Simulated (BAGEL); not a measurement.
# C2H2Cl2 (cis-1,2-Dichloroethene): HF/6-311+G(d,p) (density fitting with cc-pvqz-jkfit)

What is the vertical singlet–triplet gap of C2H2Cl2 (cis-1,2-Dichloroethene) at HF/6-311+G** (density fitting with cc-pvqz-jkfit)? 

Program for the calculation: BAGEL 1.2.2.

2 further runs of the same task are left out: 2 set aside as unsound or not needed.

**What was measured.**

NIST CCCBDB quotes, for the gas: dipole moment 1.9 D.

The runs below are set against these values where they give the same quantity.

### 1 The molecule

C2H2Cl2: 6 atoms, total charge 0, spin state singlet. As SMILES, `Cl/C=C\Cl`. The coordinates come from a PBE0-D4/def2-TZVP relaxation.

Bond lengths: Cl1–C2 1.705 Å, C2–C3 1.324 Å, C3–Cl4 1.705 Å, C2–H5 1.082 Å, C3–H6 1.082 Å. Angles: Cl1–C2–C3 124.9°, C2–C3–Cl4 124.9°, Cl1–C2–H5 114.8°, C3–C2–H5 120.4°, C2–C3–H6 120.4°, Cl4–C3–H6 114.8°.

### 2 A single-point energy at HF/6-311+G(d,p) (density fitting with cc-pvqz-jkfit)

File calc.json:

```json
{ "bagel": [

{
  "title": "molecule",
  "basis": "6-311+gss.json",
  "df_basis": "cc-pvqz-jkfit",
  "angstrom": "true",
  "geometry": [
    { "atom": "Cl", "xyz": [    0.715370,   -1.874620,   -0.448160 ] },
    { "atom": "C", "xyz": [    0.641760,   -0.223420,   -0.028920 ] },
    { "atom": "C", "xyz": [   -0.475600,    0.475660,    0.100770 ] },
    { "atom": "Cl", "xyz": [   -2.046720,   -0.146510,   -0.127570 ] },
    { "atom": "H", "xyz": [    1.602850,    0.246110,    0.133560 ] },
    { "atom": "H", "xyz": [   -0.437660,    1.522780,    0.370320 ] }
  ]
},
{
  "title": "hf",
  "charge": 0
},
{
  "title": "print",
  "file": "orbitals.molden",
  "orbitals": "true"
}

]}
```

The basis set 6-311+G** is read from a file made from the Basis Set Exchange's data (not shown).

The run is started by

```console
BAGEL_NUM_THREADS=1 BAGEL calc.json > calc.out
```

Output:

```text
* using 1 threads per process

  ===============================================================
  ===============================================================

  *** Geometry ***

  { "atom" : "Cl", "xyz" : [      1.351853,     -3.542518,     -0.846900 ] },
  { "atom" : "C", "xyz" : [      1.212751,     -0.422203,     -0.054651 ] },
  { "atom" : "C", "xyz" : [     -0.898754,      0.898867,      0.190428 ] },
  { "atom" : "Cl", "xyz" : [     -3.867740,     -0.276864,     -0.241072 ] },
  { "atom" : "H", "xyz" : [      3.028948,      0.465080,      0.252392 ] },
  { "atom" : "H", "xyz" : [     -0.827058,      2.877637,      0.699803 ] },

  Number of auxiliary basis functions:      610

  Since a DF basis is specified, we compute 2- and 3-index integrals:
    o Being stored without compression. Storage requirement is 0.066 GB

  Number of basis functions:      116
  Number of electrons      :       48

    * METHOD: MOLECULE                             0.45

  *** RHF ***

  === Nuclear Repulsion ===
   186.1164050353

      * DIIS with orbital gradients will be used.

  === RHF iteration (6-311+gss.json) ===
      0       -995.78284950          0.01309836           0.18
      1       -995.88143421          0.00623797           0.18
      2       -995.89910043          0.00141020           0.18
      3       -995.90078217          0.00036578           0.18
      4       -995.90090105          0.00009319           0.18
      5       -995.90091410          0.00003108           0.18
      6       -995.90091544          0.00000776           0.17
      7       -995.90091553          0.00000143           0.18
      8       -995.90091553          0.00000042           0.18
      9       -995.90091553          0.00000016           0.18
     10       -995.90091553          0.00000004           0.18
     11       -995.90091553          0.00000002           0.18
     12       -995.90091553          0.00000000           0.18
    * SCF iteration converged.

    * Permanent dipole moment:
           (   -0.462570,    -0.702221,    -0.200033) a.u.

    * METHOD: HF                                   2.59

    * METHOD: PRINT                                0.02

  ===============================================================
```

It took 3.3 s on 1 thread of Arm Neoverse V2, shared host; peak memory 0.18 GiB.

### 3 The triplet, same level

File input.json:

```json
{ "bagel" : [

{
  "title" : "molecule",
  "basis" : "6-311+gss.json",
  "df_basis" : "cc-pvqz-jkfit",
  "angstrom" : true,
  "geometry" : [
    { "atom" : "Cl", "xyz" : [    0.715370,   -1.874620,   -0.448160 ] },
    { "atom" : "C", "xyz" : [    0.641760,   -0.223420,   -0.028920 ] },
    { "atom" : "C", "xyz" : [   -0.475600,    0.475660,    0.100770 ] },
    { "atom" : "Cl", "xyz" : [   -2.046720,   -0.146510,   -0.127570 ] },
    { "atom" : "H", "xyz" : [    1.602850,    0.246110,    0.133560 ] },
    { "atom" : "H", "xyz" : [   -0.437660,    1.522780,    0.370320 ] }
  ]
},
{
  "title" : "uhf",
  "nopen" : 2
},
{
  "title" : "print",
  "file" : "orbitals.molden",
  "orbitals" : true
}

]}
```

The basis set 6-311+G** is read from a file made from the Basis Set Exchange's data (not shown).

The run is started by

```console
BAGEL_NUM_THREADS=1 BAGEL input.json > input.out
```

Output:

```text
* using 1 threads per process

  ===============================================================
  ===============================================================

  *** Geometry ***

  { "atom" : "Cl", "xyz" : [      1.351853,     -3.542518,     -0.846900 ] },
  { "atom" : "C", "xyz" : [      1.212751,     -0.422203,     -0.054651 ] },
  { "atom" : "C", "xyz" : [     -0.898754,      0.898867,      0.190428 ] },
  { "atom" : "Cl", "xyz" : [     -3.867740,     -0.276864,     -0.241072 ] },
  { "atom" : "H", "xyz" : [      3.028948,      0.465080,      0.252392 ] },
  { "atom" : "H", "xyz" : [     -0.827058,      2.877637,      0.699803 ] },

  Number of auxiliary basis functions:      610

  Since a DF basis is specified, we compute 2- and 3-index integrals:
    o Being stored without compression. Storage requirement is 0.066 GB

  Number of basis functions:      116
  Number of electrons      :       48

    * METHOD: MOLECULE                             0.46

  *** Open-shell HF ***

  === Nuclear Repulsion ===
   186.1164050353

      * DIIS with orbital gradients will be used.

  === UHF iteration (6-311+gss.json) ===
      0       -995.60736139          0.02939429           0.37
      1       -995.72526337          0.01794815           0.37
      2       -995.75637994          0.01126686           0.38
      3       -995.77489275          0.00173811           0.37
      4       -995.77760751          0.00079791           0.37
      5       -995.77845637          0.00032751           0.37
      6       -995.77862434          0.00004527           0.37
      7       -995.77863361          0.00001162           0.37
      8       -995.77863583          0.00000427           0.37
      9       -995.77863673          0.00000183           0.37
     10       -995.77863708          0.00000128           0.37
     11       -995.77863719          0.00000075           0.37
     12       -995.77863723          0.00000033           0.37
     13       -995.77863723          0.00000006           0.37
     14       -995.77863723          0.00000002           0.37
     15       -995.77863723          0.00000001           0.37
    * SCF iteration converged.

    * S^2 (UHF) is 2.0291

    * Permanent dipole moment:
           (   -0.458918,    -0.696678,    -0.198454) a.u.

    * METHOD: UHF                                  6.24

    * METHOD: PRINT                                0.02

  ===============================================================
```

It took 6.9 s on 1 thread of Arm Neoverse V2, shared host; peak memory 0.18 GiB.

### 4 Results

At HF/6-311+G** (density fitting with cc-pvqz-jkfit):

| quantity | value |
| --- | --- |
| singlet: total energy | -995.90092 Eh |
| singlet: dipole moment | 2.20 D |
| singlet: HOMO energy | -10.03 eV |
| singlet: LUMO energy | 1.79 eV |
| singlet: HOMO–LUMO gap | 11.82 eV |
| triplet: total energy | -995.77864 Eh |
| triplet: dipole moment | 2.18 D |
| triplet: ⟨S²⟩ | 2.029 |
| vertical energy of the triplet above the singlet | 3.327 eV |

At this shape the triplet lies 3.33 eV (321 kJ/mol) above the singlet. At HF/6-311+G**: Experiment gives 1.90 D for the dipole moment (NIST CCCBDB), so the computed value is 0.30 D (16 %) too high.
